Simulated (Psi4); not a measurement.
# B3LYP/cc-pVTZ run of HF (hydrogen fluoride)

What is the vertical singlet–triplet gap of HF (hydrogen fluoride) at B3LYP/cc-pVTZ? 

The results are computed with Psi4 1.11.

1 further run of the same task is left out (set aside as unsound or not needed).

**What was measured.**

From NIST CCCBDB, for the gas: dipole moment 1.82 D.

The runs below are set against these values where they give the same quantity.

## Step 1: Starting point

The species is HF (2 atoms), meant as a singlet with charge 0. SMILES: `F`. The coordinates come from a PBE0-D4/def2-TZVP relaxation.

Bond lengths: F1–H2 0.920 Å.

## Step 2: The energy at B3LYP/cc-pVTZ

Contents of calc.inp:

```
memory 1600 mb

molecule m {
  0 1
  F
  H 1 R2

  R2 = 0.919961
  units angstrom
  symmetry c1
}

set globals {
  basis                cc-pVTZ
  reference            rks
  puream               true
  e_convergence        1e-09
  d_convergence        1e-08
  scf_type             pk
  dft_radial_points    99
  dft_spherical_points 590
}

result = energy('b3lyp')
```

On the command line:

```console
$ psi4 -n 1 calc.inp calc.out
```

calc.out:

```text
[...]
  Running in c1 symmetry.
[...]
  Nuclear repulsion =    5.176953040433236
[...]
  Multiplicity = 1
[...]
  Nalpha       = 5
  Nbeta        = 5
[...]
    Number of basis functions: 44
[...]
   @RKS iter   1:  -100.42580383886261   -1.96350e-01   1.01557e-02 DIIS/ADIIS
[...]
   @RKS iter   8:  -100.48356519707536   -1.49214e-12   1.75368e-09 DIIS
[...]
    Orbital Energies [Eh]
    ---------------------
    Doubly Occupied:
       1A    -24.665087     2A     -1.194677     3A     -0.544141
       4A     -0.407713     5A     -0.407713
[...]
  @RKS Final Energy:  -100.48356519707536
   => Energetics <=
    Nuclear Repulsion Energy =              5.1769530404332356
    One-Electron Energy =                -150.6002581631066164
    Two-Electron Energy =                  53.7011615906245581
    DFT Exchange-Correlation Energy =      -8.7614216650265444
    Empirical Dispersion Energy =           0.0000000000000000
    VV10 Nonlocal Energy =                  0.0000000000000000
    Total Energy =                       -100.4835651970753645
[...]
 Multipole Moments:
 ------------------------------------------------------------------------------------
     Multipole            Electronic (a.u.)      Nuclear  (a.u.)        Total (a.u.)
 ------------------------------------------------------------------------------------
 L = 1.  Multiply by 2.5417464519 to convert [e a0] to [Debye]
 Dipole X            :          0.0000000            0.0000000            0.0000000
 Dipole Y            :          0.0000000            0.0000000            0.0000000
 Dipole Z            :         -0.1436994            0.8627081            0.7190087
 Magnitude           :                                                    0.7190087
[...]
```

Wall time 2.6 s (1 thread of Intel Xeon 6975P-C (Granite Rapids), shared host); peak memory 0.37 GiB.

## Step 3: The triplet: energy and forces at UB3LYP/cc-pVTZ

Contents of job.json:

```json
{
 "schema_name": "qcschema_input",
 "schema_version": 1,
 "molecule": {
  "schema_name": "qcschema_molecule",
  "schema_version": 2,
  "symbols": ["F", "H"],
  "geometry": [-0.73699319, 0.2732544, -0.37114221, 0.73699319, -0.2732544, 0.37114221],
  "molecular_charge": 0,
  "molecular_multiplicity": 3,
  "fix_symmetry": "c1",
  "fix_com": true,
  "fix_orientation": true
 },
 "driver": "gradient",
 "model": {
  "method": "b3lyp",
  "basis": "cc-pVTZ"
 },
 "keywords": {
  "reference": "uks",
  "puream": true,
  "e_convergence": 1e-09,
  "d_convergence": 1e-08,
  "scf_type": "pk",
  "dft_radial_points": 99,
  "dft_spherical_points": 590,
  "maxiter": 100
 }
}
```

On the command line:

```console
$ psi4 --qcschema job.json -n 1 --memory 1600MB
```

stdout:

```text
[...]
  Running in c1 symmetry.
[...]
  Nuclear repulsion =    5.176952304055543
[...]
  Multiplicity = 3
[...]
  Nalpha       = 6
  Nbeta        = 4
[...]
    Number of basis functions: 44
[...]
   @UKS iter   1:  -100.10036124432938    1.29093e-01   3.84229e-03 ADIIS/DIIS
[...]
   @UKS iter   9:  -100.11020393487708   -2.41585e-13   1.70051e-09 DIIS
[...]
   @S^2 Observed:                2.001441869E+00
[...]
    Orbital Energies [Eh]
    ---------------------
    Alpha Occupied:
       1A    -24.968640     2A     -1.459718     3A     -0.766495
       4A     -0.734764     5A     -0.644035     6A     -0.102726
    Alpha Virtual:
       7A      0.297248     8A      0.497693     9A      0.515974
      10A      0.549024    11A      0.670335    12A      0.688865
      13A      1.042270    14A      1.205185    15A      1.706683
      16A      1.706699    17A      1.920384    18A      2.016242
      19A      2.060496    20A      2.698181    21A      3.181422
      22A      3.181702    23A      3.460961    24A      3.475996
      25A      3.780310    26A      3.797897    27A      3.812315
[...]
  @UKS Final Energy:  -100.11020393487708
   => Energetics <=
    Nuclear Repulsion Energy =              5.1769523040555434
    One-Electron Energy =                -148.0968446910662522
    Two-Electron Energy =                  51.4421976549186297
    DFT Exchange-Correlation Energy =      -8.6325092027849930
    Empirical Dispersion Energy =           0.0000000000000000
    VV10 Nonlocal Energy =                  0.0000000000000000
    Total Energy =                       -100.1102039348770774
[...]
 Multipole Moments:
 ------------------------------------------------------------------------------------
     Multipole            Electronic (a.u.)      Nuclear  (a.u.)        Total (a.u.)
 ------------------------------------------------------------------------------------
 L = 1.  Multiply by 2.5417464519 to convert [e a0] to [Debye]
 Dipole X            :          5.1229109           -5.8959455           -0.7730346
 Dipole Y            :         -1.8994177            2.1860352            0.2866175
 Dipole Z            :          2.5798454           -2.9691377           -0.3892923
 Magnitude           :                                                    0.9117459
[...]
  -Total Gradient:
     Atom            X                  Y                   Z
    ------   -----------------  -----------------  -----------------
       1        0.205141440986    -0.076060134791     0.103307125226
       2       -0.205141468142     0.076060144860    -0.103307138902
[...]
```

The result, in JSON:

```text
{
 "driver": "gradient",
 "model": {
  "method": "b3lyp",
  "basis": "cc-pVTZ"
 },
 "success": true,
 "return_result": [0.20514144098615653, -0.07606013479135362, 0.10330712522619404, -0.20514146814180273, 0.0760601448599683, -0.1033071389015001],
 "properties": {
  "calcinfo_nbasis": 44,
  "calcinfo_nmo": 44,
  "calcinfo_nalpha": 6,
  "calcinfo_nbeta": 4,
  "calcinfo_natom": 2,
  "nuclear_repulsion_energy": 5.176952304055543,
  "return_energy": -100.11020393487708,
  "return_gradient": [0.20514144098615653, -0.07606013479135362, 0.10330712522619404, -0.20514146814180273, 0.0760601448599683, -0.1033071389015001],
  "scf_one_electron_energy": -148.09684469106625,
  "scf_two_electron_energy": 51.44219765491863,
  "scf_xc_energy": -8.632509202784993,
  "scf_dipole_moment": [-0.7730346166279052, 0.2866174521177014, -0.38929230271691617],
  "scf_total_energy": -100.11020393487708,
  "scf_total_gradient": [0.20514144098615653, -0.07606013479135362, 0.10330712522619404, -0.20514146814180273, 0.0760601448599683, -0.1033071389015001],
  "scf_iterations": 9
 }
}
```

Wall time 3.9 s (1 thread of Intel Xeon 6975P-C (Granite Rapids), shared host); peak memory 0.38 GiB.

## Step 4: What came out

Level: B3LYP/cc-pVTZ.

| quantity | value |
| --- | --- |
| singlet: total energy | -100.48357 Eh |
| singlet: dipole moment | 1.83 D |
| singlet: HOMO energy | -11.09 eV |
| singlet: LUMO energy | 0.59 eV |
| singlet: HOMO–LUMO gap | 11.69 eV |
| triplet: total energy | -100.11020 Eh |
| triplet: dipole moment | 2.32 D |
| triplet: HOMO energy (highest over α and β) | -2.80 eV |
| triplet: ⟨S²⟩ | 2.001 |
| triplet: largest force on an atom | 12.442 eV/Å |
| vertical energy of the triplet above the singlet | 10.160 eV |

**Reading.** At this shape the triplet lies 10.16 eV (234 kcal/mol) above the singlet. At B3LYP/cc-pVTZ: The measured dipole moment is 1.82 D (NIST CCCBDB); the computed value is within 0.01 D.
